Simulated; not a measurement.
With r²SCAN (plane waves, PAW), Fe2O3 in the corundum structure (R-3c) relaxes to a = 5.097 Å, c = 13.777 Å. Against the elements it lies at -145 kJ/mol-atom, with no fitted shifts.

The Kohn–Sham gap is 0.34 eV (indirect). Electrons at the band edge weigh 1.5, 2.4, 2.5 mₑ (principal values). The magnetic state found is ferromagnetic. The net moment is 2.00 μB per atom.

An equation-of-state fit gives a bulk modulus of 211 GPa. Bader charges are Fe +1.88, O -1.26 e.

Measured, for comparison: gap (eV) 2.60 [photoemission and inverse photoemission; temperature not stated; as given in Gareth S. Parkinson, Surface Science Reports (2016), arXiv:1602.06774] against 0.34; a (Å) 5.034 [room temperature; as given in Haibo Guo, Amanda S. Barnard, Physical Review B (2011), arXiv:1101.3105] against 5.097; c (Å) 13.752 [room temperature; as given in Haibo Guo, Amanda S. Barnard, Physical Review B (2011), arXiv:1101.3105] against 13.777. The calculation is for a static lattice.

Symmetry was held in the r²SCAN relaxation. Magnetic state: ferromagnetic, chosen from 2 collinear starts compared on coarse meshes (ties went to the first, and starts can fall back to one state), not a proven ground state. Textbook magnetic order: antiferromagnetic. The program gave a warning on the electronic state, which may not be the lowest. No Hubbard U is applied. The references are the lowest solids computed at this level, not always the standard phases (solids in place of the gases).

Potentials: the later of the program's two PAW sets.
